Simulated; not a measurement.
Data:

CdO:
Space group Fm-3m (No. 225); a = 4.6341 Å, b = 4.6341 Å, c = 4.6341 Å, α = 90.00°, β = 90.00°, γ = 90.00°

```
atom  site  symmetry       x       y       z
----  ----  --------  ------  ------  ------
O       4a      m-3m  0.0000  0.0000  0.0000
Cd      4b      m-3m  0.5000  0.5000  0.5000
```
(The calculation used a cell of 2 atoms; values per cell refer to that cell.)

This is the LDA-relaxed structure.

Question: All from LDA (plane waves, PAW), unless another level is named. Give the Poisson's ratio.

Answer: 0.36.

Question: And the elastic constants (relaxed ions, GPa)?

Answer: C11 = 239, C12 = 124, C44 = 48.3.

Question: Give the highest zone-centre frequency.

Answer: 268 cm⁻¹.

Symmetry was held in the LDA relaxation; of distortions, only those at the zone centre were tested. The volume moved by 15 % from the start of the relaxation. The measured gap is 0.84 eV (lower of two indirect gaps; 0 K or low temperature; 100 K; as given in E. Menéndez-Proupin, G. Gutiérrez, E. Palmero et al., Physical Review B (2004), arXiv:cond-mat/0405700), which this level misses. As this level gives no gap, shear constants depend on the k-mesh and smearing (Fermi–Dirac, 0.1 eV here). As this level gives no gap, phonon frequencies hold no LO–TO term and depend on the k-mesh and smearing (Fermi–Dirac, 0.1 eV here).

Potentials: the later of the program's two PAW sets.
